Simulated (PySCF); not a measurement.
Isomers of C8H11N: computed energies against enthalpies of formation

**What was measured.**

CRC Handbook of Chemistry and Physics lists, for the gas at 298.15 K: enthalpy of formation of `CCNc1ccccc1` 56.3 kJ/mol; enthalpy of formation of `CN(C)c1ccccc1` 100.5 kJ/mol.

How close the calculation comes is told at the end.

Differences of these values give the isomerisation enthalpies. Geometries: PBE0-D3(BJ)/def2-SVP; runs in PySCF, gas phase, with a dispersion term only where the level names one. Total electronic energies (Eh):

```
       SMILES  PBE0-D3(BJ)/def2-SVP  PBE0/pcSseg-1
  CCNc1ccccc1            -365.54770     -365.74118
CN(C)c1ccccc1            -365.53581     -365.72831
```

Geometry of `CCNc1ccccc1` (Å):
```
atom  x, y, z in Å
C1     3.308   -0.138   -0.181
C2     1.959    0.317    0.341
N3     0.892   -0.265   -0.428
C4    -0.436    0.002   -0.192
C5    -0.869    0.673    0.966
C6    -2.227    0.895    1.186
C7    -3.185    0.470    0.269
C8    -2.760   -0.190   -0.887
C9    -1.412   -0.422   -1.117
H10    4.124    0.302    0.409
H11    3.398   -1.234   -0.133
H12    3.453    0.171   -1.229
H13    1.856    0.010    1.397
H14    1.908    1.426    0.338
H15    1.122   -0.517   -1.380
H16   -0.144    1.024    1.701
H17   -2.537    1.417    2.095
H18   -4.247    0.651    0.448
H19   -3.493   -0.531   -1.623
H20   -1.093   -0.945   -2.024
```

Geometry of `CN(C)c1ccccc1` (Å):
```
atom  x, y, z in Å
C1    -1.9410    0.8398   -1.0819
N2    -1.2005   -0.1704   -0.3767
C3    -1.8532   -1.4068   -0.0429
C4     0.1757   -0.0908   -0.3198
C5     0.8681    1.0434   -0.7986
C6     2.2540    1.1233   -0.7156
C7     3.0055    0.0850   -0.1688
C8     2.3349   -1.0465    0.2918
C9     0.9497   -1.1436    0.2168
H10   -3.0153    0.6424   -0.9756
H11   -1.7052    0.8756   -2.1641
H12   -1.7511    1.8439   -0.6670
H13   -2.9407   -1.2683   -0.0952
H14   -1.6139   -1.7258    0.9853
H15   -1.5811   -2.2387   -0.7226
H16    0.3210    1.8753   -1.2412
H17    2.7536    2.0193   -1.0936
H18    4.0935    0.1532   -0.1090
H19    2.8992   -1.8808    0.7170
H20    0.4674   -2.0500    0.5812
```

Zero-point and thermal terms are left out, so the computed numbers are electronic energies.

**Comparison with experiment**

Relative to `CCNc1ccccc1`, the lowest by measurement, in kJ/mol (measured: enthalpies at 298.15 K; computed: electronic energies):

| SMILES | measured | PBE0-D3(BJ)/def2-SVP | PBE0/pcSseg-1 |
| --- | --- | --- | --- |
| CCNc1ccccc1 | 0.0 | 0.0 | 0.0 |
| CN(C)c1ccccc1 | 44.2 | 31.2 | 33.8 |

Measured values: 56.3 kJ/mol (298.15 K; CRC Handbook of Chemistry and Physics) for the first row; the others come from the same table. Unsigned miss: PBE0/pcSseg-1 10.4, PBE0-D3(BJ)/def2-SVP 13.0 kJ/mol. One conformer stands for `CCNc1ccccc1`, not necessarily the lowest, while the measurement averages over conformers. Where a level misses, the cause wasn't examined.

Wall time of the runs with 20 atoms in the input: PBE0/pcSseg-1 NMR shielding (2 runs), 32 to 35 s each; PBE0-D3(BJ)/def2-SVP geometry optimisation (2 runs), 99 s to 1.9 min each. They ran on one thread (processor not recorded). The times give a sense of scale, and aren't a controlled comparison.
